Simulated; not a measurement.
# LiNa (triplet): correlated methods under varied settings

What do other methods and options give for LiNa (triplet) at this geometry, and how long do they take?

The runs use an electronic-structure code, Gaussian basis; the settings change from run to run.

14 further runs of the same task are left out: 5 for a known fault of the program, 9 set aside as unsound or not needed. Runs told in other sessions of the task aren't counted.

## Step 1: The geometry

The geometry is a PBE0/def2-TZVPD stationary point (not a proven minimum) of the parent state, kept for this charge and spin.

2 atoms, charge 0, spin multiplicity 3.

Atoms are counted from 1 here; the program's logs count them from 0.

No contacts short enough for the rule that draws bonds.

## Step 2: CCSD(T) on ROHF/cc-pVTZ-DK

Input file in.yaml:

```yaml
crystal:
  periodic: [false, false, false]
  atoms:
    - {symbol: Li, position_ang: [0.000000, 0.000000, 0.000000]}
    - {symbol: Na, position_ang: [0.000000, 0.000000, 3.318000]}
basis:
  gaussian: {orbitals: cc-pVTZ-DK, fitting: {mean_field: def2-universal-jkfit}}
magnetization: {spin_polarized: false, initial_magnetization: 2}
correlation: {method: ccsd_t, electrons: outside_noble_gas, diis_vectors: 12}
accuracy: high
output: {forces: true}
```

Launch:

```sh
dft run in.yaml --threads 1 --pin off --events-out ev --progress --plain --max-ram 2393MiB
```

Log:

```text
Functional definition: HF
  name "HF"
  cite "Fock, Z. Phys. 61, 126 (1930) doi:10.1007/BF01340294"
  parent pbe
  exchange = exact_x
  correlation = 0
163 factors; integrals over basis functions are off by at most 2.8e-1 eV
mean field evaluation 1: about -4611.8718 eV, gradient 2.1e0 eV
mean field evaluation 2: about -4612.1145 eV, gradient 5.8e-1 eV
mean field evaluation 4: about -4612.1246 eV, gradient 3.5e-3 eV
mean field evaluation 8: about -4612.1145 eV, gradient 5.8e-1 eV
mean field evaluation 16: about -4611.5561 eV, gradient 4.0e-1 eV
mean field evaluation 32: about -4612.1221 eV, gradient 1.5e-1 eV
mean field evaluation 64: about -4610.9560 eV, gradient 2.2e-4 eV
mean field evaluation 96: about -4610.0492 eV, gradient 2.6e0 eV
mean field evaluation 128: about -4611.5001 eV, gradient 5.5e-2 eV
mean field evaluation 160: about -4610.2236 eV, gradient 1.7e0 eV
mean field evaluation 192: about -4609.9453 eV, gradient 2.5e0 eV
mean field -4612.12459888 eV, -169.4924527987 hartree, gradient 2.3e-8 eV, S^2 2.000000; 14 other end points of the search recorded, 0 dependent functions left out
mean field evaluation 224: about -4611.5566 eV, gradient 3.9e-1 eV
determinant -4612.12459888 eV, -169.4924527987 hartree, with singles and doubles -4612.23680560 eV, -169.4965763194 hartree
determinant -4611.50033292 eV, -169.4695114474 hartree, with singles and doubles -4611.64948365 eV, -169.4749926358 hartree
determinant -4610.95598911 eV, -169.4495071817 hartree, with singles and doubles -4611.11649827 eV, -169.4554057845 hartree
determinant -4610.05259909 eV, -169.4163082106 hartree, with singles and doubles -4610.18300904 eV, -169.4211006881 hartree
determinant -4609.64111933 eV, -169.4011866085 hartree, with singles and doubles -4609.73392098 eV, -169.4045970062 hartree
determinant -4609.28458024 eV, -169.3880840385 hartree, with singles and doubles -4609.49840164 eV, -169.3959418302 hartree
determinant -4609.16468831 eV, -169.3836780914 hartree, with singles and doubles -4609.26469937 eV, -169.3873534302 hartree
6 core orbitals not correlated: weight in the atoms' cores, before any rotation towards them, 1.000 or more for the frozen orbitals, at most 0.000 for the correlated occupied ones
reference -4612.12459888 eV, -169.4924527987 hartree; 2, 0 occupied and 56, 58 virtual orbitals, 163 factors
second order -0.05584844 eV of doubles, -0.00000000 eV of singles
cycle   1  -0.10994300 eV  change   -3.9e-3 eV  update   9.0e-3
cycle   2  -0.11012599 eV  change   -1.8e-4 eV  update   4.4e-3
cycle   3  -0.11120975 eV  change   -1.1e-3 eV  update   1.6e-3
cycle   4  -0.11158840 eV  change   -3.8e-4 eV  update   4.7e-4
cycle   5  -0.11165280 eV  change   -6.4e-5 eV  update   1.4e-4
cycle   6  -0.11165388 eV  change   -1.1e-6 eV  update   4.4e-5
cycle   7  -0.11165116 eV  change    2.7e-6 eV  update   2.0e-5
cycle   8  -0.11165051 eV  change    6.5e-7 eV  update   7.9e-6
cycle   9  -0.11165066 eV  change   -1.5e-7 eV  update   2.5e-6
cycle  10  -0.11165075 eV  change   -8.7e-8 eV  update   6.3e-7
cycle  11  -0.11165080 eV  change   -4.5e-8 eV  update   1.6e-7
cycle  12  -0.11165080 eV  change   -1.1e-9 eV  update   4.2e-8
cycle  13  -0.11165080 eV  change   -3.2e-9 eV  update   1.6e-8
cycle  14  -0.11165080 eV  change  -3.5e-10 eV  update   8.8e-9
cycle  15  -0.11165081 eV  change   -5.1e-9 eV  update   1.7e-8
cycle  16  -0.11165081 eV  change   -7.0e-9 eV  update   8.8e-9
cycle  17  -0.11165081 eV  change  -6.7e-10 eV  update   2.2e-9
cycle  18  -0.11165081 eV  change   1.8e-11 eV  update  8.3e-10
cycle  19  -0.11165081 eV  change  -1.1e-10 eV  update  3.2e-10
cycle  20  -0.11165081 eV  change  -4.5e-11 eV  update  1.3e-10
perturbative correction 0.00000000 eV, 0.0000000000 hartree
the calculation of the forces begins
Total energy: -4612.23624970 eV, -169.4965558904 hartree
Relativity: scalar
Atom 0 at     0.000000     0.000000     0.000000 Å, force     0.000000    -0.000000    -0.309761 eV/Å
Atom 1 at     0.000000     0.000000     3.318000 Å, force    -0.000000     0.000000     0.309761 eV/Å
Dipole moment:    -0.000000    -0.000000     0.195191 e Å
```

Wall time 7 s (1 thread of Intel Xeon at 2.80GHz, shared host).

From the report: correlation -0.1117 eV; T1 0.015; largest double amplitude 0.04.

## Step 3: CASCI(2,5)/def2-mTZVP

Input file in.yaml:

```yaml
crystal:
  periodic: [false, false, false]
  atoms:
    - {symbol: Li, position_ang: [0.000000, 0.000000, 0.000000]}
    - {symbol: Na, position_ang: [0.000000, 0.000000, 3.318000]}
basis:
  gaussian: {orbitals: def2-mTZVP}
magnetization: {spin_polarized: false, initial_magnetization: 2}
correlation: {active_space: {window: {electrons: 2, orbitals: 5}, fixed_orbitals: true}}
```

Same command.

Log:

```text
Functional definition: HF
  name "HF"
  cite "Fock, Z. Phys. 61, 126 (1930) doi:10.1007/BF01340294"
  parent pbe
  exchange = exact_x
  correlation = 0
262 factors; integrals over basis functions are off by at most 1.5e-4 eV
mean field evaluation 1: about -4606.0025 eV, gradient 2.0e0 eV
mean field evaluation 2: about -4606.0042 eV, gradient 2.0e0 eV
mean field evaluation 4: about -4606.2249 eV, gradient 1.5e-1 eV
mean field evaluation 8: about -4606.2222 eV, gradient 1.3e-6 eV
mean field evaluation 16: about -4606.1222 eV, gradient 1.0e0 eV
mean field -4606.22224421 eV, -169.2755452651 hartree, gradient 3.7e-6 eV, S^2 2.000000; 2 other end points of the search recorded, 0 dependent functions left out
reference -4606.22224421 eV, -169.2755452651 hartree; 8, 6 occupied and 14, 16 virtual orbitals, 262 factors
state -4606.22224421 eV, -169.2755452651 hartree
Total energy: -4606.22224421 eV, -169.2755452651 hartree
```

Wall time 0.21 s (1 thread of Intel Xeon at 2.80GHz, shared host).

From the report: 11 determinants; active occupations 1.00, 1.00, 0.00, 0.00, 0.00. 

## Step 4: MP2 on UHF/def2-TZVP

Input file in.yaml:

```yaml
crystal:
  periodic: [false, false, false]
  atoms:
    - {symbol: Li, position_ang: [0.000000, 0.000000, 0.000000]}
    - {symbol: Na, position_ang: [0.000000, 0.000000, 3.318000]}
basis:
  gaussian: {orbitals: def2-TZVP}
magnetization: {spin_polarized: true, initial_magnetization: 2}
correlation: {method: mp2, electrons: all}
```

Same command.

Log:

```text
Functional definition: HF
  name "HF"
  cite "Fock, Z. Phys. 61, 126 (1930) doi:10.1007/BF01340294"
  parent pbe
  exchange = exact_x
  correlation = 0
439 factors; integrals over basis functions are off by at most 2.1e-4 eV
mean field evaluation 1: about -4606.1594 eV, gradient 1.3e0 eV
mean field evaluation 2: about -4606.1598 eV, gradient 1.3e0 eV
mean field evaluation 4: about -4606.2401 eV, gradient 1.6e-1 eV
mean field evaluation 8: about -4606.2415 eV, gradient 1.7e-6 eV
mean field evaluation 16: about -4605.5138 eV, gradient 2.7e-3 eV
mean field evaluation 32: about -4606.2395 eV, gradient 1.9e-1 eV
mean field -4606.24145808 eV, -169.2762513617 hartree, gradient 1.7e-6 eV, S^2 2.000073; 9 other end points of the search recorded, 0 dependent functions left out
reference -4606.24145808 eV, -169.2762513617 hartree; 8, 6 occupied and 38, 40 virtual orbitals, 439 factors
second order -5.39311065 eV of doubles, -0.00000000 eV of singles
Total energy: -4611.63456873 eV, -169.4744445226 hartree
```

Wall time 0.85 s (1 thread of Intel Xeon at 2.80GHz, shared host).

From the report: ⟨S²⟩ of the determinant 2.000 (pure triplet: 2.00).

## Step 5: MP2 on ROHF/aug-cc-pVDZ

Input file in.yaml:

```yaml
crystal:
  periodic: [false, false, false]
  atoms:
    - {symbol: Li, position_ang: [0.000000, 0.000000, 0.000000]}
    - {symbol: Na, position_ang: [0.000000, 0.000000, 3.318000]}
basis:
  gaussian: {orbitals: aug-cc-pVDZ}
magnetization: {spin_polarized: false, initial_magnetization: 2}
correlation: {method: mp2, electrons: outside_noble_gas}
output: {forces: true}
```

Launched as before.

Log:

```text
Functional definition: HF
  name "HF"
  cite "Fock, Z. Phys. 61, 126 (1930) doi:10.1007/BF01340294"
  parent pbe
  exchange = exact_x
  correlation = 0
451 factors; integrals over basis functions are off by at most 5.7e-4 eV
mean field evaluation 1: about -4605.9943 eV, gradient 2.2e0 eV
mean field evaluation 2: about -4605.9962 eV, gradient 2.2e0 eV
mean field evaluation 4: about -4606.2787 eV, gradient 1.4e-1 eV
mean field evaluation 8: about -4606.2801 eV, gradient 2.7e-6 eV
mean field evaluation 16: about -4606.2293 eV, gradient 6.1e-1 eV
mean field evaluation 32: about -4605.7085 eV, gradient 3.9e-1 eV
mean field -4606.28007049 eV, -169.2776703418 hartree, gradient 2.2e-6 eV, S^2 2.000000; 7 other end points of the search recorded, 0 dependent functions left out
mean field evaluation 64: about -4606.1876 eV, gradient 1.1e0 eV
6 core orbitals not correlated: weight in the atoms' cores, before any rotation towards them, 1.000 or more for the frozen orbitals, at most 0.000 for the correlated occupied ones
reference -4606.28007049 eV, -169.2776703418 hartree; 2, 0 occupied and 42, 44 virtual orbitals, 451 factors
second order -0.04988281 eV of doubles, -0.00000000 eV of singles
the calculation of the forces begins
Total energy: -4606.32995330 eV, -169.2795035013 hartree
Atom 0 at     0.000000     0.000000     0.000000 Å, force     0.000000     0.000000    -0.332307 eV/Å
Atom 1 at     0.000000     0.000000     3.318000 Å, force    -0.000000    -0.000000     0.332307 eV/Å
Dipole moment:     0.000000     0.000000     0.191553 e Å
```

Run time: 2.3 s. Hardware: 1 thread of Intel Xeon at 2.80GHz, shared host.

## Step 6: NEVPT2(6,5)/STO-3G

Input file in.yaml:

```yaml
crystal:
  periodic: [false, false, false]
  atoms:
    - {symbol: Li, position_ang: [0.000000, 0.000000, 0.000000]}
    - {symbol: Na, position_ang: [0.000000, 0.000000, 3.318000]}
basis:
  gaussian: {orbitals: STO-3G}
magnetization: {spin_polarized: false, initial_magnetization: 2}
correlation: {method: sc_nevpt2, electrons: all, active_space: {window: {electrons: 6, orbitals: 5}}}
output: {forces: true}
```

Same command.

Log:

```text
Functional definition: HF
  name "HF"
  cite "Fock, Z. Phys. 61, 126 (1930) doi:10.1007/BF01340294"
  parent pbe
  exchange = exact_x
  correlation = 0
143 factors; integrals over basis functions are off by at most 3.8e-4 eV
mean field evaluation 1: about -4548.2501 eV, gradient 9.6e0 eV
mean field evaluation 2: about -4548.3895 eV, gradient 9.6e0 eV
mean field evaluation 4: about -4548.6068 eV, gradient 1.9e-1 eV
mean field evaluation 8: about -4548.6076 eV, gradient 7.8e-4 eV
mean field evaluation 16: about -4548.1159 eV, gradient 1.7e-6 eV
mean field evaluation 32: about -4548.5695 eV, gradient 4.9e-1 eV
mean field -4548.60758588 eV, -167.1582456241 hartree, gradient 6.5e-6 eV, S^2 2.000000; 7 other end points of the search recorded, 0 dependent functions left out
reference -4548.60758588 eV, -167.1582456241 hartree; 8, 6 occupied and 6, 8 virtual orbitals, 143 factors
state -4548.71295090 eV, -167.1621177174 hartree
state -4548.71295090 eV, -167.1621177174 hartree; corrected -4549.68078350 eV, -167.1976849091 hartree
WARN: 1 active orbitals are nearly empty or full. The corrections depend on them more than the energy does, and are more stable in an active space without them
the calculation of the forces begins
Total energy: -4549.68078350 eV, -167.1976849091 hartree
Atom 0 at     0.000000     0.000000     0.000000 Å, force    -0.000000     0.000000     1.293364 eV/Å
Atom 1 at     0.000000     0.000000     3.318000 Å, force     0.000000     0.000000    -1.293364 eV/Å
Dipole moment:     0.000000    -0.000000     2.900413 e Å
```

It took 0.69 s on 1 thread of Intel Xeon at 2.80GHz, shared host.

From the report: 52 determinants; active occupations 2.00, 2.00, 1.00, 1.00, 0.00. The report marks this result as in doubt.

[end of part 1 of 2]
